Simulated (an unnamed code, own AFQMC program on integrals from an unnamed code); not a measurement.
**BSiH (singlet): quantum Monte Carlo beside coupled cluster at distance Si1–B2 = 3.469 Å, 6-31G**

How near does AFQMC come to the top of the ladder for BSiH (singlet)?

The runs use the unnamed code, Gaussian basis, and an in-house AFQMC program on its integrals; all values are calculated; 6-31G, frozen cores.

Plan: Full CI; PBE (unrestricted); CCSD(T) on RHF; r2SCAN (unrestricted); PBE0 (unrestricted); B3LYP (unrestricted); wB97M-V (unrestricted); B2PLYP (unrestricted); Full CI; CCSDT(Q) on RHF; CCSDTQ on RHF; Phaseless AFQMC, CISD trial on RHF; Phaseless AFQMC, single-determinant trial on RHF; UHF; CCSD(T) on UHF; CCSDT(Q) on UHF; CCSDTQ on UHF; Phaseless AFQMC, CISD trial on UHF; Phaseless AFQMC, single-determinant trial on UHF.

9 further runs of the same task are left out: 9 that didn't finish.

**1. The geometry**

The geometry derives from a PBE0/def2-TZVP stationary point (not a proven minimum). One bond is set to the value named and the two fragments are kept rigid.

3 atoms, charge 0, spin multiplicity 1.

Atoms are counted from 1 here; the program's logs count them from 0.

Bond lengths: B2–H3 1.186 Å.

Geometry (Å):

```
Si    0.00000    0.00000    2.70799
B     0.00000    0.00000   -0.76101
H     0.00000    0.00000   -1.94698
```

**2. Full CI**

File in.yaml:

```yaml
crystal:
  periodic: [false, false, false]
  atoms:
    - {symbol: Si, position_ang: [0.000000, 0.000000, 2.707989]}
    - {symbol: B, position_ang: [0.000000, 0.000000, -0.761011]}
    - {symbol: H, position_ang: [0.000000, 0.000000, -1.946977]}
basis:
  gaussian: {orbitals: 6-31G}
correlation: {method: fci, electrons: outside_noble_gas}
```

The run is started by

```console
> dft run in.yaml --threads 1 --pin off --events-out ev --progress --plain --max-ram 16896MiB --backend cuda --devices 0, --max-vram 18GiB
```

What it wrote:

```text
Functional definition: HF
  name "HF"
  cite "Fock, Z. Phys. 61, 126 (1930) doi:10.1007/BF01340294"
  parent pbe
  exchange = exact_x
  correlation = 0
489 factors; integrals over basis functions are off by at most 1.1e-7 eV
mean field evaluation 1: about -8540.3958 eV, gradient 1.0e1 eV
mean field evaluation 2: about -8540.3945 eV, gradient 1.0e1 eV
mean field evaluation 4: about -8541.3890 eV, gradient 1.2e0 eV
mean field evaluation 8: about -8541.4159 eV, gradient 7.4e-4 eV
mean field evaluation 16: about -8541.4159 eV, gradient 2.0e-3 eV
mean field evaluation 32: about -8540.2973 eV, gradient 4.3e-4 eV
mean field -8541.41589876 eV, -313.8912446997 hartree, gradient 2.9e-6 eV, S^2 0.000000; 6 other end points of the search recorded, 0 dependent functions left out; unrestricted orbitals would lower it
unrestricted determinant -8542.55407844 eV, -313.9330720314 hartree, S^2 1.3579
6 core orbitals not correlated: weight in the atoms' cores, before any rotation towards them, 1.000 or more for the frozen orbitals, at most 0.000 for the correlated occupied ones
reference -8541.41589876 eV, -313.8912446997 hartree; 4, 4 occupied and 14, 14 virtual orbitals, 489 factors
state -8544.56774483 eV, -314.0070729064 hartree
Total energy: -8544.56774483 eV, -314.0070729064 hartree
```

Wall time 19 s (1 × NVIDIA H100 80GB HBM3 with 1 thread of AMD EPYC 7R13 (Zen 3), shared host); peak host memory 1.5 GiB.

From the report: 2,341,648 determinants, symmetry A1.

**3. PBE (unrestricted)**

in.yaml, as its differences from that of step 2:

```diff
@@ -8,2 +8,4 @@
   gaussian: {orbitals: 6-31G}
-correlation: {method: fci, electrons: outside_noble_gas}
+magnetization: {spin_polarized: true, initial_magnetization: 0}
+hamiltonian: {xc: {name: PBE}}
+output: {orbitals: {seedname: orbitals}}
```

The run is started by

```console
> dft run in.yaml --threads 1 --pin off --events-out ev --progress --plain --max-ram 5632MiB --backend cpu
```

What it wrote (excerpt; [...] marks lines left out):

```text
Functional definition: PBE
  name "PBE"
  cite "Perdew, Burke & Ernzerhof, Phys. Rev. Lett. 77, 3865 (1996) doi:10.1103/PhysRevLett.77.3865"
  parent pbe
[...]
298 factors; integrals over basis functions are off by at most 2.6e-4 eV
[...]
mean field -8556.25183993 eV, -314.4364554817 hartree, gradient 1.1e-6 eV, S^2 1.000001; 19 other end points of the search recorded, 0 dependent functions left out
reference -8556.25187074 eV, -314.4364566139 hartree; 10, 10 occupied and 14, 14 virtual orbitals, 298 factors
Total energy: -8556.25187074 eV, -314.4364566139 hartree
```

Wall time 3.5 s (1 thread of AMD EPYC 7R13 (Zen 3), shared host); peak memory 1.5 GiB.

From the report: ⟨S²⟩ of the determinant 1.000 (pure singlet: 0.00). The determinant is far from a pure spin state, so its energy mixes those of several spin states (harmless only where they are near-degenerate, as at dissociation).

**4. CCSD(T) on RHF**

in.yaml, as its differences from that of step 3:

```diff
@@ -8,4 +8,3 @@
   gaussian: {orbitals: 6-31G}
-magnetization: {spin_polarized: true, initial_magnetization: 0}
-hamiltonian: {xc: {name: PBE}}
-output: {orbitals: {seedname: orbitals}}
+magnetization: {spin_polarized: false}
+correlation: {method: ccsd_t, electrons: outside_noble_gas, hamiltonian_folder: ham}
```

The run is started by

```console
> dft run in.yaml --threads 1 --pin off --events-out ev --progress --plain --max-ram 16896MiB --backend cuda --devices 0, --max-vram 18GiB
```

What it wrote (excerpt; [...] marks lines left out):

```text
Functional definition: HF
  name "HF"
  cite "Fock, Z. Phys. 61, 126 (1930) doi:10.1007/BF01340294"
  parent pbe
[...]
298 factors; integrals over basis functions are off by at most 2.6e-4 eV
[...]
mean field -8541.41588954 eV, -313.8912443609 hartree, gradient 2.8e-6 eV, S^2 0.000000; 6 other end points of the search recorded, 0 dependent functions left out; unrestricted orbitals would lower it
[...]
determinant -8541.41588954 eV, -313.8912443609 hartree, with singles and doubles -8544.14954836 eV, -313.9917044698 hartree
determinant -8540.29725148 eV, -313.8501351704 hartree, with singles and doubles -8543.14062995 eV, -313.9546274018 hartree
unrestricted determinant -8542.55404845 eV, -313.9330709296 hartree, S^2 1.3579
6 core orbitals not correlated: weight in the atoms' cores, before any rotation towards them, 1.000 or more for the frozen orbitals, at most 0.000 for the correlated occupied ones
reference -8541.41588954 eV, -313.8912443609 hartree; 4, 4 occupied and 14, 14 virtual orbitals, 298 factors
second order -1.70025044 eV of doubles, -0.00000000 eV of singles
cycle   1  -2.73333489 eV  change    3.2e-4 eV  update   1.6e-2
[...]
cycle  19  -2.84181571 eV  change    9.2e-6 eV  update   8.9e-6
perturbative correction -0.10928611 eV, -0.0040161903 hartree
WARN: the results are in doubt because among natural orbitals full CI differs from the method by -0.091 eV
Total energy: -8544.36699136 eV, -313.9996953524 hartree
In doubt: among natural orbitals full CI differs from the method by -0.091 eV
```

Wall time 7 s (1 × NVIDIA H100 80GB HBM3 with 1 thread of AMD EPYC 7R13 (Zen 3), shared host); peak host memory 1.5 GiB.

From the report: correlation -2.9511 eV; T1 0.076; largest double amplitude 0.25. The program marks this result as in doubt; its last lines say why.

This run also writes the integrals to the folder ham.

**5. r2SCAN (unrestricted)**

in.yaml, as its differences from that of step 4:

```diff
@@ -8,3 +8,3 @@
   gaussian: {orbitals: 6-31G}
-magnetization: {spin_polarized: false}
-correlation: {method: ccsd_t, electrons: outside_noble_gas, hamiltonian_folder: ham}
+magnetization: {spin_polarized: true, initial_magnetization: 0}
+hamiltonian: {xc: {name: r2SCAN}}
```

The run is started by

```console
> dft run in.yaml --threads 1 --pin off --events-out ev --progress --plain --max-ram 5632MiB --backend cpu
```

What it wrote (excerpt; [...] marks lines left out):

```text
Functional definition: r2SCAN
  name "r2SCAN"
  cite "Furness, Kaplan, Ning, Perdew & Sun, J. Phys. Chem. Lett. 11, 8208 (2020) doi:10.1021/acs.jpclett.0c02405"
  cite "Furness, Kaplan, Ning, Perdew & Sun, J. Phys. Chem. Lett. 11, 9248 (2020) doi:10.1021/acs.jpclett.0c03077"
  parent r2scan
[...]
298 factors; integrals over basis functions are off by at most 2.6e-4 eV
[...]
mean field -8559.97629558 eV, -314.5733267022 hartree, gradient 9.5e-6 eV, S^2 1.148034; 23 other end points of the search recorded, 0 dependent functions left out
reference -8559.97630523 eV, -314.5733270568 hartree; 10, 10 occupied and 14, 14 virtual orbitals, 298 factors
Total energy: -8559.97630523 eV, -314.5733270568 hartree
```

Wall time 9.5 s (1 thread of AMD EPYC 7R13 (Zen 3), shared host); peak memory 1.5 GiB.

From the report: ⟨S²⟩ of the determinant 1.148 (pure singlet: 0.00). The determinant is far from a pure spin state, so its energy mixes those of several spin states (harmless only where they are near-degenerate, as at dissociation).

**6. PBE0 (unrestricted)**

in.yaml, as its differences from that of step 5:

```diff
@@ -9,2 +9,3 @@
 magnetization: {spin_polarized: true, initial_magnetization: 0}
-hamiltonian: {xc: {name: r2SCAN}}
+hamiltonian: {xc: {name: PBE0}}
+output: {orbitals: {seedname: orbitals}}
```

Same command.

What it wrote (excerpt; [...] marks lines left out):

```text
Functional definition: PBE0
  name "PBE0"
  cite "Adamo & Barone, J. Chem. Phys. 110, 6158 (1999) doi:10.1063/1.478522"
  cite "Perdew, Burke & Ernzerhof, Phys. Rev. Lett. 77, 3865 (1996) doi:10.1103/PhysRevLett.77.3865"
  parent pbe
[...]
298 factors; integrals over basis functions are off by at most 2.6e-4 eV
[...]
mean field -8556.99923857 eV, -314.4639218749 hartree, gradient 9.5e-6 eV, S^2 1.028197; 18 other end points of the search recorded, 0 dependent functions left out
reference -8556.99926127 eV, -314.4639227092 hartree; 10, 10 occupied and 14, 14 virtual orbitals, 298 factors
Total energy: -8556.99926127 eV, -314.4639227092 hartree
```

Wall time 4.8 s (1 thread of AMD EPYC 7R13 (Zen 3), shared host); peak memory 1.5 GiB.

From the report: ⟨S²⟩ of the determinant 1.028 (pure singlet: 0.00). The determinant is far from a pure spin state, so its energy mixes those of several spin states (harmless only where they are near-degenerate, as at dissociation).

**7. B3LYP (unrestricted)**

in.yaml, as its differences from that of step 6:

```diff
@@ -9,3 +9,2 @@
 magnetization: {spin_polarized: true, initial_magnetization: 0}
-hamiltonian: {xc: {name: PBE0}}
-output: {orbitals: {seedname: orbitals}}
+hamiltonian: {xc: {name: B3LYP}}
```

Same command.

What it wrote (excerpt; [...] marks lines left out):

```text
Functional definition: B3LYP
  name "B3LYP"
  cite "Stephens, Devlin, Chabalowski & Frisch, J. Phys. Chem. 98, 11623 (1994) doi:10.1021/j100096a001"
  cite "Becke, Phys. Rev. A 38, 3098 (1988) doi:10.1103/PhysRevA.38.3098"
  cite "Lee, Yang & Parr, Phys. Rev. B 37, 785 (1988) doi:10.1103/PhysRevB.37.785"
  cite "Vosko, Wilk & Nusair, Can. J. Phys. 58, 1200 (1980) doi:10.1139/p80-159"
[...]
298 factors; integrals over basis functions are off by at most 2.6e-4 eV
[...]
mean field -8562.30095706 eV, -314.6587564361 hartree, gradient 1.0e-6 eV, S^2 1.000000; 14 other end points of the search recorded, 0 dependent functions left out
reference -8562.30116593 eV, -314.6587641117 hartree; 10, 10 occupied and 14, 14 virtual orbitals, 298 factors
Total energy: -8562.30116593 eV, -314.6587641117 hartree
```

Run time: 3.5 s. Hardware: 1 thread of AMD EPYC 7R13 (Zen 3), shared host; peak memory 1.5 GiB.

From the report: ⟨S²⟩ of the determinant 1.000 (pure singlet: 0.00). The determinant is far from a pure spin state, so its energy mixes those of several spin states (harmless only where they are near-degenerate, as at dissociation).

**8. wB97M-V (unrestricted)**

in.yaml, as its differences from that of step 7:

```diff
@@ -9,2 +9,3 @@
 magnetization: {spin_polarized: true, initial_magnetization: 0}
-hamiltonian: {xc: {name: B3LYP}}
+hamiltonian: {xc: {name: wB97M-V}}
+output: {orbitals: {seedname: orbitals}}
```

The command is unchanged.

What it wrote (excerpt; [...] marks lines left out):

```text
Functional definition: wB97M-V
  name "wB97M-V"
  cite "Mardirossian & Head-Gordon, J. Chem. Phys. 144, 214110 (2016) doi:10.1063/1.4952647"
  cite "Becke, J. Chem. Phys. 107, 8554 (1997) doi:10.1063/1.475007"
  cite "Vydrov & Van Voorhis, J. Chem. Phys. 133, 244103 (2010) doi:10.1063/1.3521275"
  # Of w^i u^j: cxij and so on, Table III.
[...]
  gx(w, u) = 1 - cx + cx01*u + cx10*w
  gss(w, u) = css00 + css04*u^4 + css10*w + css20*w^2 + css43*w^4*u^3
  gos(w, u) = cos00 + cos10*w + (cos20 + cos21*u)*w^2 + (cos60 + cos61*u)*w^6
[...]
      + integral(e_c_pw_mod_opposite_spin*gos(b97_w_opposite, b97_u_opposite)) + vv10(b, c)
298 factors; integrals over basis functions are off by at most 2.6e-4 eV
116 factors; integrals over basis functions are off by at most 9.6e-6 eV
[...]
mean field -8560.52846390 eV, -314.5936185138 hartree, gradient 2.8e-5 eV, S^2 1.000000; 7 other end points of the search recorded, 0 dependent functions left out
reference -8560.52849504 eV, -314.5936196580 hartree; 10, 10 occupied and 14, 14 virtual orbitals, 298 factors
Total energy: -8560.52849504 eV, -314.5936196580 hartree
```

Wall time 5 s (1 thread of AMD EPYC 7R13 (Zen 3), shared host); peak memory 1.5 GiB.

From the report: ⟨S²⟩ of the determinant 1.000 (pure singlet: 0.00). The determinant is far from a pure spin state, so its energy mixes those of several spin states (harmless only where they are near-degenerate, as at dissociation).

**9. B2PLYP (unrestricted)**

in.yaml, as its differences from that of step 8:

```diff
@@ -9,3 +9,3 @@
 magnetization: {spin_polarized: true, initial_magnetization: 0}
-hamiltonian: {xc: {name: wB97M-V}}
-output: {orbitals: {seedname: orbitals}}
+hamiltonian: {xc: {name: B2PLYP}}
+correlation: {electrons: outside_noble_gas}
```

Same command.

What it wrote (excerpt; [...] marks lines left out):

```text
Functional definition: B2PLYP
  name "B2PLYP"
  cite "Grimme, J. Chem. Phys. 124, 034108 (2006) doi:10.1063/1.2148954"
  cite "Becke, Phys. Rev. A 38, 3098 (1988) doi:10.1103/PhysRevA.38.3098"
  cite "Lee, Yang & Parr, Phys. Rev. B 37, 785 (1988) doi:10.1103/PhysRevB.37.785"
[...]
298 factors; integrals over basis functions are off by at most 2.6e-4 eV
[...]
mean field -8556.23124544 eV, -314.4356986481 hartree, gradient 8.4e-11 eV, S^2 1.112445; 12 other end points of the search recorded, 0 dependent functions left out
6 core orbitals not correlated: weight in the atoms' cores, before any rotation towards them, 1.000 or more for the frozen orbitals, at most 0.000 for the correlated occupied ones
reference -8556.23137664 eV, -314.4357034695 hartree; 4, 4 occupied and 14, 14 virtual orbitals, 298 factors
second order -1.93711166 eV of doubles, -0.00000000 eV of singles
Total energy: -8556.75439679 eV, -314.4549241055 hartree
```

Run time: 5.5 s. Hardware: 1 thread of AMD EPYC 7R13 (Zen 3), shared host; peak memory 1.5 GiB.

From the report: ⟨S²⟩ of the determinant 1.112 (pure singlet: 0.00). The determinant is far from a pure spin state, so its energy mixes those of several spin states (harmless only where they are near-degenerate, as at dissociation).

**10. Full CI**

File in.yaml:

```yaml
hamiltonian:
  integrals:
    folder: ../ham
correlation: {method: fci}
```

The run is started by

```console
> dft run in.yaml --threads 1 --pin off --events-out ev --progress --plain --max-ram 16896MiB --backend cuda --devices 0, --max-vram 18GiB
```

What it wrote:

```text
Functional definition: HF
  name "HF"
  cite "Fock, Z. Phys. 61, 126 (1930) doi:10.1007/BF01340294"
  parent pbe
  exchange = exact_x
  correlation = 0
reference -8541.41588954 eV, -313.8912443609 hartree; 4, 4 occupied and 14, 14 virtual orbitals, 298 factors
state -8544.56774736 eV, -314.0070729996 hartree
Total energy: -8544.56774736 eV, -314.0070729996 hartree
```

Wall time 26 s (1 × NVIDIA H100 80GB HBM3 with 1 thread of AMD EPYC 7R13 (Zen 3), shared host); peak host memory 1.5 GiB.

From the report: 2,341,648 determinants.

**11. CCSDT(Q) on RHF**

File in.yaml:

```yaml
crystal:
  periodic: [false, false, false]
  atoms:
    - {symbol: Si, position_ang: [0.000000, 0.000000, 2.707989]}
    - {symbol: B, position_ang: [0.000000, 0.000000, -0.761011]}
    - {symbol: H, position_ang: [0.000000, 0.000000, -1.946977]}
basis:
  gaussian: {orbitals: 6-31G}
magnetization: {spin_polarized: false}
correlation: {method: ccsdt_q, electrons: outside_noble_gas}
```

Same command.

What it wrote (excerpt; [...] marks lines left out):

```text
Functional definition: HF
  name "HF"
  cite "Fock, Z. Phys. 61, 126 (1930) doi:10.1007/BF01340294"
  parent pbe
[...]
489 factors; integrals over basis functions are off by at most 1.1e-7 eV
[...]
mean field -8541.41589876 eV, -313.8912446997 hartree, gradient 2.9e-6 eV, S^2 0.000000; 6 other end points of the search recorded, 0 dependent functions left out; unrestricted orbitals would lower it
[...]
determinant -8541.41589876 eV, -313.8912446997 hartree, with singles and doubles -8544.14954172 eV, -313.9917042258 hartree
determinant -8540.29726017 eV, -313.8501354897 hartree, with singles and doubles -8543.14065047 eV, -313.9546281560 hartree
unrestricted determinant -8542.55407844 eV, -313.9330720314 hartree, S^2 1.3579
6 core orbitals not correlated: weight in the atoms' cores, before any rotation towards them, 1.000 or more for the frozen orbitals, at most 0.000 for the correlated occupied ones
reference -8541.41589876 eV, -313.8912446997 hartree; 4, 4 occupied and 14, 14 virtual orbitals, 489 factors
second order -1.70027943 eV of doubles, -0.00000000 eV of singles
cycle   1  -2.26459951 eV  change   -5.6e-1 eV  update   8.9e-2
[...]
cycle  15  -3.12687349 eV  change    3.2e-7 eV  update   2.0e-7
perturbative correction -0.13772193 eV, -0.0050611875 hartree
WARN: these amplitudes may be one of several solutions (largest doubles amplitude 0.53, level shift 0.00 eV)
Total energy: -8544.68049418 eV, -314.0112163686 hartree
```

It took 9.5 s on 1 × NVIDIA H100 80GB HBM3 with 1 thread of AMD EPYC 7R13 (Zen 3), shared host; peak host memory 1.5 GiB.

From the report: correlation -3.2646 eV; T1 0.168; largest double amplitude 0.53. The report flags that the cluster equations may have other roots.

**12. CCSDTQ on RHF**

in.yaml, as its differences from that of step 11:

```diff
@@ -9,2 +9,2 @@
 magnetization: {spin_polarized: false}
-correlation: {method: ccsdt_q, electrons: outside_noble_gas}
+correlation: {method: ccsdtq, electrons: outside_noble_gas}
```

The command is unchanged.

What it wrote (excerpt; [...] marks lines left out):

```text
Functional definition: HF
  name "HF"
  cite "Fock, Z. Phys. 61, 126 (1930) doi:10.1007/BF01340294"
  parent pbe
[...]
489 factors; integrals over basis functions are off by at most 1.1e-7 eV
[...]
mean field -8541.41589876 eV, -313.8912446997 hartree, gradient 2.9e-6 eV, S^2 0.000000; 6 other end points of the search recorded, 0 dependent functions left out; unrestricted orbitals would lower it
[...]
determinant -8541.41589876 eV, -313.8912446997 hartree, with singles and doubles -8544.14954172 eV, -313.9917042258 hartree
determinant -8540.29726017 eV, -313.8501354897 hartree, with singles and doubles -8543.14065047 eV, -313.9546281560 hartree
unrestricted determinant -8542.55407844 eV, -313.9330720314 hartree, S^2 1.3579
6 core orbitals not correlated: weight in the atoms' cores, before any rotation towards them, 1.000 or more for the frozen orbitals, at most 0.000 for the correlated occupied ones
reference -8541.41589876 eV, -313.8912446997 hartree; 4, 4 occupied and 14, 14 virtual orbitals, 489 factors
second order -1.70027943 eV of doubles, -0.00000000 eV of singles
cycle   1  -2.26460038 eV  change   -5.6e-1 eV  update   8.9e-2
[...]
cycle 142  -3.14681669 eV  change    8.2e-8 eV  update   9.3e-7
WARN: the results are in doubt because among natural orbitals the method converges to other amplitudes
Total energy: -8544.56271545 eV, -314.0068880801 hartree
In doubt: among natural orbitals the method converges to other amplitudes
```

Run time: 18 s. Hardware: 1 × NVIDIA H100 80GB HBM3 with 1 thread of AMD EPYC 7R13 (Zen 3), shared host; peak host memory 1.5 GiB.

From the report: correlation -3.1468 eV; T1 0.151; largest double amplitude 1.19. Mind the lines of doubt at the end of the log.

[end of part 1 of 2]
